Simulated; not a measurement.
According to PBE+D3(BJ) (plane waves, PAW), Cu in the fcc (Cu type) structure (Fm-3m) relaxes to a = 3.563 Å. Cu has 12 nearest neighbours from 2.52 Å (cuboctahedral).

Electronic character: metallic (no gap).

Measured, for comparison: a (Å) 3.595 [static lattice; 0 K; as given in Gábor I. Csonka, John P. Perdew, Adrienn Ruzsinszky et al., Physical Review B (2009), arXiv:0903.4037] against 3.563. The calculation is for a static lattice.

The cell was relaxed with PBE+D3(BJ) under the symmetry of its start. No spin polarisation was allowed. The pairwise dispersion correction was not fitted to metals.

Potentials: the later of the program's two PAW sets.
